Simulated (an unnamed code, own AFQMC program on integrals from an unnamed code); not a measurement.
# SiH₂O (singlet): quantum Monte Carlo beside coupled cluster at scale of all distances = 1.137, cc-pVDZ

How near does AFQMC come to the top of the ladder for SiH₂O (singlet)?

Method: cc-pVDZ, frozen cores; program: unnamed code, Gaussian basis, and an in-house AFQMC program on its integrals; all values are calculated.

To be run: PBE (unrestricted); r2SCAN (unrestricted); PBE0 (unrestricted); B3LYP (unrestricted); wB97M-V (unrestricted); B2PLYP (unrestricted); CCSD(T) on RHF; CCSDT(Q) on RHF; Phaseless AFQMC, CISD trial on RHF; Phaseless AFQMC, single-determinant trial on RHF; UHF; CCSD(T) on UHF; CCSDT(Q) on UHF; Phaseless AFQMC, CISD trial on UHF; Phaseless AFQMC, single-determinant trial on UHF; Free-projection AFQMC, CISD trial on UHF; Phaseless AFQMC, CISD trial on UHF; Phaseless AFQMC, CISD trial on UHF.

7 further runs of the same task are left out: 2 for a known fault of the program, 5 that didn't finish.

### 1 The system

The geometry derives from a PBE0/def2-TZVP stationary point (not a proven minimum). All distances are scaled together.

4 atoms, charge 0, spin multiplicity 1.

Atoms are counted from 1 here; the program's logs count them from 0.

Bond lengths: Si1–O2 1.723 Å, Si1–H3 1.689 Å, Si1–H4 1.689 Å. Angles: O2–Si1–H3 124.0°, O2–Si1–H4 124.0°, H3–Si1–H4 111.9°.

As a file:

```xyz
4

Si    0.0000    0.0000    0.5568
O     0.0000    0.0000   -1.1667
H     0.0000    1.3995    1.5024
H     0.0000   -1.3995    1.5024
```

### 2 PBE (unrestricted)

in.yaml

```yaml
crystal:
  periodic: [false, false, false]
  atoms:
    - {symbol: Si, position_ang: [0.000000, 0.000000, 0.556782]}
    - {symbol: O, position_ang: [0.000000, 0.000000, -1.166681]}
    - {symbol: H, position_ang: [0.000000, 1.399544, 1.502413]}
    - {symbol: H, position_ang: [0.000000, -1.399544, 1.502413]}
basis:
  gaussian: {orbitals: cc-pVDZ}
magnetization: {spin_polarized: true, initial_magnetization: 0}
hamiltonian: {xc: {name: PBE}}
output: {orbitals: {seedname: orbitals}}
```

Run with:

```sh
dft run in.yaml --threads 1 --pin off --events-out ev --progress --plain --max-ram 1382MiB
```

The program printed:

```text
Functional definition: PBE
  name "PBE"
  cite "Perdew, Burke & Ernzerhof, Phys. Rev. Lett. 77, 3865 (1996) doi:10.1103/PhysRevLett.77.3865"
  parent pbe
  parameter kappa = 0.804
  parameter beta = 0.06672455060314922
  exchange = pbe_x(kappa = kappa, mu = beta*pi^2/3)
  correlation = pbe_c(beta = beta)
489 factors; their error is unknown
mean field evaluation 1: about -9939.9559 eV, gradient 4.6e1 eV
mean field evaluation 2: about -9753.1532 eV, gradient 1.4e2 eV
mean field evaluation 4: about -9948.0906 eV, gradient 1.5e1 eV
mean field evaluation 8: about -9949.3050 eV, gradient 6.1e-2 eV
mean field evaluation 16: about -9949.2882 eV, gradient 1.3e-5 eV
mean field -9949.28823253 eV, -365.6295986758 hartree, gradient 1.3e-5 eV, S^2 0.000000; 0 other end points of the search recorded, 0 dependent functions left out
reference -9949.28825940 eV, -365.6295996631 hartree; 12, 12 occupied and 30, 30 virtual orbitals, 489 factors
Total energy: -9949.28825940 eV, -365.6295996631 hartree
```

Wall time 0.54 s (1 thread of Intel Xeon 6975P-C (Granite Rapids), shared host).

From the report: ⟨S²⟩ of the determinant 0.000 (pure singlet: 0.00).

### 3 r2SCAN (unrestricted)

Changes to in.yaml since step 2:

```diff
@@ -10,3 +10,2 @@
 magnetization: {spin_polarized: true, initial_magnetization: 0}
-hamiltonian: {xc: {name: PBE}}
-output: {orbitals: {seedname: orbitals}}
+hamiltonian: {xc: {name: r2SCAN}}
```

The command is unchanged.

The program printed:

```text
Functional definition: r2SCAN
  name "r2SCAN"
  cite "Furness, Kaplan, Ning, Perdew & Sun, J. Phys. Chem. Lett. 11, 8208 (2020) doi:10.1021/acs.jpclett.0c02405"
  cite "Furness, Kaplan, Ning, Perdew & Sun, J. Phys. Chem. Lett. 11, 9248 (2020) doi:10.1021/acs.jpclett.0c03077"
  parent r2scan
  parameter k0 = 0.174
  parameter k1 = 0.065
  parameter a1 = 4.9479
  exchange = r2scan_x(k0 = k0, k1 = k1, a1 = a1)
  correlation = r2scan_c
489 factors; their error is unknown
mean field evaluation 1: about -9945.1452 eV, gradient 4.4e1 eV
mean field evaluation 2: about -9780.7142 eV, gradient 1.4e2 eV
mean field evaluation 4: about -9953.0136 eV, gradient 9.9e0 eV
mean field evaluation 8: about -9953.5638 eV, gradient 4.3e-2 eV
mean field evaluation 16: about -9952.0838 eV, gradient 8.8e0 eV
mean field -9953.54578383 eV, -365.7860608001 hartree, gradient 4.2e-5 eV, S^2 0.000000; 1 other end points of the search recorded, 0 dependent functions left out
reference -9953.54579252 eV, -365.7860611194 hartree; 12, 12 occupied and 30, 30 virtual orbitals, 489 factors
Total energy: -9953.54579252 eV, -365.7860611194 hartree
```

Run time: 1 s. Hardware: 1 thread of Intel Xeon 6975P-C (Granite Rapids), shared host.

From the report: ⟨S²⟩ of the determinant 0.000 (pure singlet: 0.00).

### 4 PBE0 (unrestricted)

Changes to in.yaml since step 3:

```diff
@@ -10,2 +10,3 @@
 magnetization: {spin_polarized: true, initial_magnetization: 0}
-hamiltonian: {xc: {name: r2SCAN}}
+hamiltonian: {xc: {name: PBE0}}
+output: {orbitals: {seedname: orbitals}}
```

Same command.

The program printed:

```text
Functional definition: PBE0
  name "PBE0"
  cite "Adamo & Barone, J. Chem. Phys. 110, 6158 (1999) doi:10.1063/1.478522"
  cite "Perdew, Burke & Ernzerhof, Phys. Rev. Lett. 77, 3865 (1996) doi:10.1103/PhysRevLett.77.3865"
  parent pbe
  parameter a = 0.25
  parameter kappa = 0.804
  parameter beta = 0.06672455060314922
  exchange = (1 - a)*pbe_x(kappa = kappa, mu = beta*pi^2/3) + a*exact_x
  correlation = pbe_c(beta = beta)
400 factors; integrals over basis functions are off by at most 1.2e-3 eV
mean field evaluation 1: about -9941.8282 eV, gradient 4.2e1 eV
mean field evaluation 2: about -9822.1436 eV, gradient 1.3e2 eV
mean field evaluation 4: about -9949.4239 eV, gradient 4.3e0 eV
mean field evaluation 8: about -9949.5809 eV, gradient 3.1e-1 eV
mean field evaluation 16: about -9949.5814 eV, gradient 3.7e-6 eV
mean field -9949.58138718 eV, -365.6403719105 hartree, gradient 3.7e-6 eV, S^2 0.000000; 1 other end points of the search recorded, 0 dependent functions left out
reference -9949.58140730 eV, -365.6403726499 hartree; 12, 12 occupied and 30, 30 virtual orbitals, 400 factors
Total energy: -9949.58140730 eV, -365.6403726499 hartree
```

It took 0.6 s on 1 thread of Intel Xeon 6975P-C (Granite Rapids), shared host.

From the report: ⟨S²⟩ of the determinant 0.000 (pure singlet: 0.00).

### 5 B3LYP (unrestricted)

Changes to in.yaml since step 4:

```diff
@@ -10,3 +10,2 @@
 magnetization: {spin_polarized: true, initial_magnetization: 0}
-hamiltonian: {xc: {name: PBE0}}
-output: {orbitals: {seedname: orbitals}}
+hamiltonian: {xc: {name: B3LYP}}
```

Launched as before.

The program printed (excerpt; [...] marks lines left out):

```text
Functional definition: B3LYP
  name "B3LYP"
  cite "Stephens, Devlin, Chabalowski & Frisch, J. Phys. Chem. 98, 11623 (1994) doi:10.1021/j100096a001"
  cite "Becke, Phys. Rev. A 38, 3098 (1988) doi:10.1103/PhysRevA.38.3098"
  cite "Lee, Yang & Parr, Phys. Rev. B 37, 785 (1988) doi:10.1103/PhysRevB.37.785"
  cite "Vosko, Wilk & Nusair, Can. J. Phys. 58, 1200 (1980) doi:10.1139/p80-159"
[...]
400 factors; integrals over basis functions are off by at most 1.2e-3 eV
[...]
mean field -9955.85153140 eV, -365.8707954604 hartree, gradient 7.3e-5 eV, S^2 0.000000; 1 other end points of the search recorded, 0 dependent functions left out
reference -9955.85172125 eV, -365.8708024373 hartree; 12, 12 occupied and 30, 30 virtual orbitals, 400 factors
Total energy: -9955.85172125 eV, -365.8708024373 hartree
```

Run time: 0.6 s. Hardware: 1 thread of Intel Xeon 6975P-C (Granite Rapids), shared host.

From the report: ⟨S²⟩ of the determinant 0.000 (pure singlet: 0.00).

### 6 wB97M-V (unrestricted)

Changes to in.yaml since step 5:

```diff
@@ -10,2 +10,3 @@
 magnetization: {spin_polarized: true, initial_magnetization: 0}
-hamiltonian: {xc: {name: B3LYP}}
+hamiltonian: {xc: {name: wB97M-V}}
+output: {orbitals: {seedname: orbitals}}
```

The command is unchanged.

The program printed (excerpt; [...] marks lines left out):

```text
Functional definition: wB97M-V
  name "wB97M-V"
  cite "Mardirossian & Head-Gordon, J. Chem. Phys. 144, 214110 (2016) doi:10.1063/1.4952647"
  cite "Becke, J. Chem. Phys. 107, 8554 (1997) doi:10.1063/1.475007"
  cite "Vydrov & Van Voorhis, J. Chem. Phys. 133, 244103 (2010) doi:10.1063/1.3521275"
  # Of w^i u^j: cxij and so on, Table III.
[...]
  gx(w, u) = 1 - cx + cx01*u + cx10*w
  gss(w, u) = css00 + css04*u^4 + css10*w + css20*w^2 + css43*w^4*u^3
  gos(w, u) = cos00 + cos10*w + (cos20 + cos21*u)*w^2 + (cos60 + cos61*u)*w^6
[...]
      + integral(e_c_pw_mod_opposite_spin*gos(b97_w_opposite, b97_u_opposite)) + vv10(b, c)
400 factors; integrals over basis functions are off by at most 1.2e-3 eV
128 factors; integrals over basis functions are off by at most 1.2e-5 eV
[...]
mean field -9953.85496375 eV, -365.7974229528 hartree, gradient 2.1e-5 eV, S^2 0.000000; 1 other end points of the search recorded, 0 dependent functions left out
reference -9953.85499610 eV, -365.7974241415 hartree; 12, 12 occupied and 30, 30 virtual orbitals, 400 factors
Total energy: -9953.85499610 eV, -365.7974241415 hartree
```

Run time: 2.2 s. Hardware: 1 thread of Intel Xeon 6975P-C (Granite Rapids), shared host.

From the report: ⟨S²⟩ of the determinant 0.000 (pure singlet: 0.00).

### 7 B2PLYP (unrestricted)

Changes to in.yaml since step 6:

```diff
@@ -10,3 +10,3 @@
 magnetization: {spin_polarized: true, initial_magnetization: 0}
-hamiltonian: {xc: {name: wB97M-V}}
-output: {orbitals: {seedname: orbitals}}
+hamiltonian: {xc: {name: B2PLYP}}
+correlation: {electrons: outside_noble_gas}
```

Launched as before.

The program printed (excerpt; [...] marks lines left out):

```text
Functional definition: B2PLYP
  name "B2PLYP"
  cite "Grimme, J. Chem. Phys. 124, 034108 (2006) doi:10.1063/1.2148954"
  cite "Becke, Phys. Rev. A 38, 3098 (1988) doi:10.1103/PhysRevA.38.3098"
  cite "Lee, Yang & Parr, Phys. Rev. B 37, 785 (1988) doi:10.1103/PhysRevB.37.785"
[...]
400 factors; integrals over basis functions are off by at most 1.2e-3 eV
[...]
mean field -9947.16990453 eV, -365.5517515576 hartree, gradient 4.3e-6 eV, S^2 0.000000; 4 other end points of the search recorded, 0 dependent functions left out
6 core orbitals not correlated: weight in the atoms' cores, before any rotation towards them, 1.000 or more for the frozen orbitals, at most 0.000 for the correlated occupied ones
reference -9947.17002536 eV, -365.5517559980 hartree; 6, 6 occupied and 30, 30 virtual orbitals, 400 factors
second order -11.27100155 eV of doubles, -0.00000000 eV of singles
Total energy: -9950.21319578 eV, -365.6635904481 hartree
```

Run time: 2 s. Hardware: 1 thread of Intel Xeon 6975P-C (Granite Rapids), shared host.

From the report: ⟨S²⟩ of the determinant 0.000 (pure singlet: 0.00).

### 8 CCSD(T) on RHF

Changes to in.yaml since step 7:

```diff
@@ -9,4 +9,3 @@
   gaussian: {orbitals: cc-pVDZ}
-magnetization: {spin_polarized: true, initial_magnetization: 0}
-hamiltonian: {xc: {name: B2PLYP}}
-correlation: {electrons: outside_noble_gas}
+magnetization: {spin_polarized: false}
+correlation: {method: ccsd_t, electrons: outside_noble_gas, hamiltonian_folder: ham}
```

The command is unchanged.

The program printed (excerpt; [...] marks lines left out):

```text
Functional definition: HF
  name "HF"
  cite "Fock, Z. Phys. 61, 126 (1930) doi:10.1007/BF01340294"
  parent pbe
[...]
400 factors; integrals over basis functions are off by at most 1.2e-3 eV
[...]
mean field -9928.49897374 eV, -364.8656075065 hartree, gradient 2.0e-6 eV, S^2 0.000000; 0 other end points of the search recorded, 0 dependent functions left out; unrestricted orbitals would lower it
6 core orbitals not correlated: weight in the atoms' cores, before any rotation towards them, 1.000 or more for the frozen orbitals, at most 0.000 for the correlated occupied ones
reference -9928.49897374 eV, -364.8656075065 hartree; 6, 6 occupied and 30, 30 virtual orbitals, 400 factors
second order -8.52255408 eV of doubles, -0.00000000 eV of singles
cycle   1  -8.13029245 eV  change    3.9e-1 eV  update   1.7e-1
[...]
cycle  11  -8.82203395 eV  change    9.0e-6 eV  update   1.4e-5
perturbative correction -0.41063593 eV, -0.0150905921 hartree
Total energy: -9937.73164362 eV, -365.2049018666 hartree
```

Run time: 0.3 s. Hardware: 1 thread of Intel Xeon 6975P-C (Granite Rapids), shared host.

From the report: correlation -9.2327 eV; T1 0.039; largest double amplitude 0.12.

This run also writes the integrals to the folder ham.

### 9 CCSDT(Q) on RHF

Changes to in.yaml since step 8:

```diff
@@ -10,2 +10,2 @@
 magnetization: {spin_polarized: false}
-correlation: {method: ccsd_t, electrons: outside_noble_gas, hamiltonian_folder: ham}
+correlation: {method: ccsdt_q, electrons: outside_noble_gas}
```

The command is unchanged.

The program printed (excerpt; [...] marks lines left out):

```text
Functional definition: HF
  name "HF"
  cite "Fock, Z. Phys. 61, 126 (1930) doi:10.1007/BF01340294"
  parent pbe
[...]
747 factors; integrals over basis functions are off by at most 2.3e-7 eV
[...]
mean field -9928.49903259 eV, -364.8656096695 hartree, gradient 1.6e-6 eV, S^2 0.000000; 0 other end points of the search recorded, 0 dependent functions left out; unrestricted orbitals would lower it
6 core orbitals not correlated: weight in the atoms' cores, before any rotation towards them, 1.000 or more for the frozen orbitals, at most 0.000 for the correlated occupied ones
reference -9928.49903259 eV, -364.8656096695 hartree; 6, 6 occupied and 30, 30 virtual orbitals, 747 factors
second order -8.52260803 eV of doubles, -0.00000000 eV of singles
cycle   1  -8.13030244 eV  change    3.9e-1 eV  update   1.9e-1
[...]
cycle  19  -9.26142042 eV  change    1.1e-7 eV  update   7.0e-7
perturbative correction -0.06405500 eV, -0.0023539778 hartree
Total energy: -9937.82450801 eV, -365.2083145702 hartree
```

Run time: 3 s. Hardware: 1 thread of Intel Xeon 6975P-C (Granite Rapids), shared host.

From the report: correlation -9.3255 eV; T1 0.040; largest double amplitude 0.15.

### 10 Phaseless AFQMC, CISD trial on RHF

It reads the integrals that the CCSD(T) run on this determinant wrote.

Run with:

```sh
afqmc ham --method phaseless --trial cisd --walkers 60 --populations 1 --least-time 40 --time-step 0.005 --steps-per-block 50 --equilibration-blocks 28 --max-blocks 300 --target-error 0.00042 --factor-cut 1e-05 --seed 3678 --release-times 0.24,0.51,0.99,1.62,2.4 --release-step 0.03 --release-every 4 --taylor-order 6
```

The program printed:

```text
orbitals 36  electrons 6 6  factors 262 of 400
reference energy -364.86560751 Eh
CCSD correlation -0.32420420 Eh in 13 cycles, weight of the determinant in the CISD state 0.8382
energy of the start -365.189812 Eh
 block  time / (1/Eh)  mean weight  energy / Eh
     1     0.250  0.9981  -365.187721
     2     0.500  0.9997  -365.193482
     3     0.750  1.0005  -365.211818
     4     1.000  1.0006  -365.200177
     5     1.250  1.0000  -365.197113
     6     1.500  1.0034  -365.205459
     7     1.750  1.0014  -365.194059
     8     2.000  0.9986  -365.199174
     9     2.250  1.0039  -365.197801
    10     2.500  1.0011  -365.202048
    17     4.250  1.0001  -365.201017
    25     6.250  1.0038  -365.199820
    33     8.250  0.9988  -365.198832
    41    10.250  1.0002  -365.237891
    49    12.250  1.0013  -365.214225
    57    14.250  0.9997  -365.202536
    65    16.250  1.0010  -365.196794
    73    18.250  0.9950  -365.208207
    81    20.250  1.0022  -365.209022
    89    22.250  1.0020  -365.221695
    97    24.250  1.0021  -365.200144
   105    26.250  1.0021  -365.208817
   113    28.250  0.9985  -365.217701
   121    30.250  1.0021  -365.202482
   129    32.250  1.0037  -365.221758
   137    34.250  0.9979  -365.190130
   145    36.250  0.9993  -365.201562
   153    38.250  0.9980  -365.223753
   161    40.250  1.0007  -365.207412
   169    42.250  0.9997  -365.274294
   177    44.250  1.0039  -365.189563
   185    46.250  0.9998  -365.189977
   193    48.250  1.0001  -365.199244
   201    50.250  1.0010  -365.214208
   209    52.250  0.9984  -365.200322
   217    54.250  0.9991  -365.201803
   225    56.250  0.9951  -365.211880
   233    58.250  1.0006  -365.192555
   241    60.250  0.9995  -365.197569
   249    62.250  0.9978  -365.210575
   257    64.250  1.0005  -365.203239
   265    66.250  1.0026  -365.190166
   273    68.250  0.9992  -365.187006
   281    70.250  1.0004  -365.200982
   289    72.250  1.0036  -365.208880
   297    74.250  0.9958  -365.225890
   305    76.250  0.9981  -365.197099
   313    78.250  0.9995  -365.203287
   321    80.250  1.0015  -365.225100
blocks merged  error / Eh  count
     1  0.000802  300
     2  0.000975  150
     4  0.001191  75
     8  0.001398  37
    16  0.001398  18
    32  0.001083  9
released: time / (1/Eh)  energy / Eh  error  mean overlap
  0.24  -365.208463  0.001132  0.9944
  0.51  -365.207188  0.001027  0.9943
  0.99  -365.210939  0.001473  0.9848
  1.62  -365.209574  0.001566  0.9746
  2.40  -365.208167  0.002098  0.9480
energy -365.207480 +/- 0.001398 Eh
```

Energy -9937.8018 ± 0.0380 eV. The run doesn't count as converged. Caveats: constraint bias not in the error; error above the target.

### 11 Phaseless AFQMC, single-determinant trial on RHF

It reads the integrals that the CCSD(T) run on this determinant wrote.

Run with:

```sh
afqmc ham --method phaseless --trial hf --walkers 120 --populations 1 --least-time 40 --time-step 0.005 --steps-per-block 20 --equilibration-blocks 112 --max-blocks 600 --target-error 0.00126 --factor-cut 1e-05 --seed 5386 --taylor-order 6
```

The program printed:

```text
orbitals 36  electrons 6 6  factors 262 of 400
reference energy -364.86560751 Eh
CCSD correlation -0.32420420 Eh in 13 cycles, weight of the determinant in the CISD state 0.8382
energy of the start -364.865608 Eh
 block  time / (1/Eh)  mean weight  energy / Eh
     1     0.100  1.0021  -364.944524
     2     0.200  1.0013  -365.001970
     3     0.300  1.0013  -365.021708
     4     0.400  1.0059  -365.077284
     5     0.500  1.0026  -365.105535
     6     0.600  1.0036  -365.101396
     7     0.700  1.0010  -365.114502
     8     0.800  1.0016  -365.148288
     9     0.900  1.0010  -365.121910
    10     1.000  1.0015  -365.134187
    18     1.800  1.0002  -365.180898
    35     3.500  0.9994  -365.187092
    52     5.200  0.9987  -365.184439
    69     6.900  1.0023  -365.212541
    86     8.600  0.9984  -365.177796
   103    10.300  0.9985  -365.177060
   120    12.000  0.9998  -365.225069
   137    13.700  0.9992  -365.216847
   154    15.400  1.0009  -365.247924
   171    17.100  0.9988  -365.139032
   188    18.800  0.9989  -365.215002
   205    20.500  1.0004  -365.195717
   222    22.200  1.0014  -365.155537
   239    23.900  0.9997  -365.195364
   256    25.600  1.0037  -365.169858
   273    27.300  1.0008  -365.246104
   290    29.000  0.9996  -365.207851
   307    30.700  0.9991  -365.195528
   324    32.400  1.0021  -365.168728
   341    34.100  0.9995  -365.252489
   358    35.800  0.9988  -365.201028
   375    37.500  0.9996  -365.176243
   392    39.200  0.9993  -365.149454
   409    40.900  0.9992  -365.215012
   426    42.600  1.0014  -365.169224
   443    44.300  1.0037  -365.199309
   460    46.000  0.9991  -365.197253
   477    47.700  1.0019  -365.217985
   494    49.400  1.0016  -365.239323
   511    51.100  0.9995  -365.200746
   528    52.800  0.9996  -365.219330
   545    54.500  1.0017  -365.203205
   562    56.200  0.9977  -365.236671
   579    57.900  0.9985  -365.176459
   596    59.600  0.9978  -365.212229
   613    61.300  1.0034  -365.215311
   630    63.000  1.0010  -365.168645
   647    64.700  0.9974  -365.162779
   664    66.400  0.9966  -365.165928
   681    68.100  1.0009  -365.210976
   698    69.800  1.0006  -365.230941
blocks merged  error / Eh  count
     1  0.001408  600
     2  0.001840  300
     4  0.002343  150
     8  0.002884  75
    16  0.003690  37
    32  0.003381  18
    64  0.003195  9
energy -365.204398 +/- 0.003690 Eh
```

Energy -9937.7179 ± 0.1004 eV. Caveats: constraint bias not in the error; error above the target.

### 12 UHF

Changes to in.yaml since step 9:

```diff
@@ -9,3 +9,4 @@
   gaussian: {orbitals: cc-pVDZ}
-magnetization: {spin_polarized: false}
-correlation: {method: ccsdt_q, electrons: outside_noble_gas}
+magnetization: {spin_polarized: true, initial_magnetization: 0}
+hamiltonian: {xc: hf}
+output: {orbitals: {seedname: orbitals}}
```

Run with:

```sh
dft run in.yaml --threads 1 --pin off --events-out ev --progress --plain --max-ram 1382MiB
```

The program printed:

```text
Functional definition: HF
  name "HF"
  cite "Fock, Z. Phys. 61, 126 (1930) doi:10.1007/BF01340294"
  parent pbe
  exchange = exact_x
  correlation = 0
400 factors; integrals over basis functions are off by at most 1.2e-3 eV
mean field evaluation 1: about -9923.1596 eV, gradient 3.3e1 eV
mean field evaluation 2: about -9923.1773 eV, gradient 3.3e1 eV
mean field evaluation 4: about -9928.4428 eV, gradient 2.2e0 eV
mean field evaluation 8: about -9928.4985 eV, gradient 1.4e-1 eV
mean field evaluation 16: about -9928.5196 eV, gradient 1.3e0 eV
mean field evaluation 32: about -9928.6818 eV, gradient 4.9e-1 eV
mean field evaluation 64: about -9927.4699 eV, gradient 1.4e-1 eV
mean field evaluation 96: about -9925.2072 eV, gradient 4.4e-1 eV
mean field evaluation 128: about -9927.4475 eV, gradient 7.3e-1 eV
mean field -9928.69942296 eV, -364.8729738797 hartree, gradient 2.7e-5 eV, S^2 0.610507; 3 other end points of the search recorded, 0 dependent functions left out
reference -9928.69942296 eV, -364.8729738797 hartree; 12, 12 occupied and 30, 30 virtual orbitals, 400 factors
Total energy: -9928.69942296 eV, -364.8729738797 hartree
```

It took 0.6 s on 1 thread of Intel Xeon 6975P-C (Granite Rapids), shared host.

From the report: ⟨S²⟩ of the determinant 0.611 (pure singlet: 0.00). The determinant is far from a pure spin state, so its energy mixes those of several spin states (harmless only where they are near-degenerate, as at dissociation).

(Part 1 of 2 ends here.)
